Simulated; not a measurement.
# BNH (doublet): wave-function methods side by side at distance B1–N2 = 1.234 Å, 6-31G, part 2 of 2

Gaussian basis; 6-31G, core rule «outside noble gas», up to 2 orbitals frozen. Earlier steps stand in the parts before.

## Step 14: CASSCF and NEVPT2, 9 electrons in 9 orbitals

The input, in.yaml:

```yaml
crystal:
  periodic: [false, false, false]
  atoms:
    - {symbol: B, position_ang: [0.000000, 0.000000, 1.153245]}
    - {symbol: N, position_ang: [0.000000, 0.000000, -0.080303]}
    - {symbol: H, position_ang: [0.000000, 0.000000, -1.072942]}
basis:
  gaussian: {orbitals: 6-31G}
magnetization: {spin_polarized: false, initial_magnetization: 1}
correlation: {method: sc_nevpt2, electrons: outside_noble_gas, active_space: {window: {electrons: 9, orbitals: 9}, shells: [{species: B, l: s, shell: 2}, {species: B, l: p, shell: 2}, {species: H, l: s, shell: 1}, {species: "N", l: s, shell: 2}, {species: "N", l: p, shell: 2}]}}
```

Command:

```
dft run in.yaml --threads 1 --pin off --events-out ev --progress --plain --max-ram 2393MiB
```

The program printed:

```text
Functional definition: HF
  name "HF"
  cite "Fock, Z. Phys. 61, 126 (1930) doi:10.1007/BF01340294"
  parent pbe
  exchange = exact_x
  correlation = 0
452 factors; integrals over basis functions are off by at most 1.1e-7 eV
mean field evaluation 1: about -2163.1467 eV, gradient 3.3e1 eV
mean field evaluation 2: about -2163.1500 eV, gradient 3.3e1 eV
mean field evaluation 4: about -2166.4553 eV, gradient 2.3e0 eV
mean field evaluation 8: about -2166.4929 eV, gradient 5.8e-5 eV
mean field evaluation 16: about -2164.0730 eV, gradient 1.6e-4 eV
mean field -2166.49285527 eV, -79.6171439297 hartree, gradient 1.4e-6 eV, S^2 0.750000; 4 other end points of the search recorded, 0 dependent functions left out
reference -2166.49285527 eV, -79.6171439297 hartree; 7, 6 occupied and 13, 14 virtual orbitals, 452 factors
state -2170.15370859 eV, -79.7516778075 hartree
state -2170.15370859 eV, -79.7516778075 hartree; corrected -2170.91465425 eV, -79.7796420450 hartree
Total energy: -2170.91465425 eV, -79.7796420450 hartree
Checks for a lower state left out: starts, orbital_swaps
```

Run time: 2.4 s. Hardware: 1 thread of Arm Neoverse V2, shared host.

From the report: 4,076 determinants; active occupations 1.98, 1.98, 1.95, 1.95, 1.00, 0.05, 0.05, 0.02, 0.02.

## Step 15: Full CI

The input, in.yaml:

```yaml
crystal:
  periodic: [false, false, false]
  atoms:
    - {symbol: B, position_ang: [0.000000, 0.000000, 1.153245]}
    - {symbol: N, position_ang: [0.000000, 0.000000, -0.080303]}
    - {symbol: H, position_ang: [0.000000, 0.000000, -1.072942]}
basis:
  gaussian: {orbitals: 6-31G}
magnetization: {spin_polarized: false, initial_magnetization: 1}
correlation: {method: fci, electrons: outside_noble_gas}
```

Launched as before.

The program printed, shortened:

```text
Functional definition: HF
  name "HF"
  cite "Fock, Z. Phys. 61, 126 (1930) doi:10.1007/BF01340294"
  parent pbe
[...]
452 factors; integrals over basis functions are off by at most 1.1e-7 eV
[...]
mean field -2166.49285527 eV, -79.6171439297 hartree, gradient 1.4e-6 eV, S^2 0.750000; 4 other end points of the search recorded, 0 dependent functions left out
[...]
determinant -2166.49285527 eV, -79.6171439297 hartree, with singles and doubles -2171.06804156 eV, -79.7852789247 hartree
determinant -2164.07303082 eV, -79.5282170212 hartree, with singles and doubles -2167.92162919 eV, -79.6696504028 hartree
2 core orbitals not correlated: weight in the atoms' cores, before any rotation towards them, 1.000 or more for the frozen orbitals, at most 0.000 for the correlated occupied ones
reference -2166.49285527 eV, -79.6171439297 hartree; 5, 4 occupied and 13, 14 virtual orbitals, 452 factors
state -2171.26069154 eV, -79.7923586808 hartree
Total energy: -2171.26069154 eV, -79.7923586808 hartree
```

Run time: 46 s. Hardware: 1 thread of Arm Neoverse V2, shared host; peak memory 0.75 GiB.

From the report: 6,551,776 determinants, symmetry A1.

## Step 16: How many determinants matter

Natural occupations of the FCI state about the gap (report; correlated orbitals 1 to 10): 1.981, 1.970, 1.926, 1.926, 0.997, 0.066, 0.066, 0.024, 0.017, 0.008. The count of effectively unpaired electrons, Σ n²(2 − n)², is 1.08; a single determinant of this spin has 1.

## Step 17: The ladder

The yardstick is full CI for this spin, exact in this basis with these frozen cores. Rows without a time come out of other runs: HF, MP2 and CCSD of CCSD(T), CCSDT of CCSDT(Q), CASSCF and MRCISD of the multireference runs.

Differences are taken before rounding.

```
          method  energy from the lowest RHF (meV)  from FCI (meV)    time
             RHF                               0.0         +4767.9        
             UHF                            -170.9         +4596.9        
            RMP2                           -4257.6          +510.3        
            UMP2                           -4210.0          +557.9        
            CISD                           -4298.3          +469.6  0.45 s
           RCCSD                           -4576.6          +191.3        
           UCCSD                           -4575.9          +192.0        
        RCCSD(T)                           -4739.2           +28.6  0.39 s
        UCCSD(T)                           -4728.5           +39.4  0.45 s
         BCCD(T)                           -4734.2           +33.7  0.51 s
          RCCSDT                           -4758.6            +9.3        
          UCCSDT                           -4757.5           +10.4        
          CISDTQ                           -4743.7           +24.2   3.7 s
       RCCSDT(Q)                           -4768.7            -0.8   2.9 s
       UCCSDT(Q)                           -4772.4            -4.5   2.9 s
         RCCSDTQ                           -4767.0            +0.9    28 s
     CASSCF pair                            -622.2         +4145.6        
     NEVPT2 pair                           -4368.8          +399.1  0.24 s
     MRCISD pair                           -4401.5          +366.4        
   MRCISD+Q pair                           -4687.8           +80.1  0.48 s
  CASSCF valence                           -3660.9         +1107.0        
  NEVPT2 valence                           -4421.9          +346.0   2.4 s
  MRCISD valence                           -4711.4           +56.4        
MRCISD+Q valence                           -4732.9           +35.0   3.5 s
             FCI                           -4767.9               0    46 s
```

Among the levels timed on like hardware and quicker than the yardstick, those that no quicker one beats, quickest first: NEVPT2 pair (0.24 s, +399.1 meV); RCCSD(T) (0.39 s, +28.6 meV); UCCSDT(Q) (2.9 s, -4.5 meV); RCCSDT(Q) (2.9 s, -0.8 meV).

## Step 18: Summary of results

The summary covers parts 1 to 2.

| quantity | value |
| --- | --- |
| FCI below the RHF energy | -4.7679 eV |
| RMP2 from FCI | +510.3 meV |
| UMP2 from FCI | +557.9 meV |
| RCCSD from FCI | +191.3 meV |
| RCCSD(T) from FCI | +28.6 meV |
| UCCSD(T) from FCI | +39.4 meV |
| RCCSDT(Q) from FCI | -0.8 meV |
| UCCSDT(Q) from FCI | -4.5 meV |
| NEVPT2 pair from FCI | +399.1 meV |
| MRCISD+Q pair from FCI | +80.1 meV |
| NEVPT2 valence from FCI | +346.0 meV |
| levels within 1 kcal/mol (43 meV) | RCCSD(T), UCCSD(T), BCCD(T), RCCSDT, UCCSDT, CISDTQ, RCCSDT(Q), UCCSDT(Q), RCCSDTQ, MRCISD+Q valence |
| T1 diagnostic | 0.033 |
| effectively unpaired electrons | 1.08 |

RCCSD(T) misses by +28.6 meV, 0.6 % of the correlation energy. UCCSDT(Q) falls below full CI: unrestricted runs freeze a spin-polarised core, another one than full CI's, and coupled cluster isn't variational. One determinant dominates. Of the multireference levels listed MRCISD+Q valence comes nearest in total energy (+35.0 meV), which doesn't show that its space is the better one. These misses are within one basis, not against nature; the frozen cores of restricted and unrestricted runs differ, which can shift their rows.

For cost: RCCSDT(Q) gets within 0.8 meV in 2.9 s, where FCI took 46 s; the quickest level in the cost chart, NEVPT2 pair, takes 0.24 s and misses by 399.1 meV.
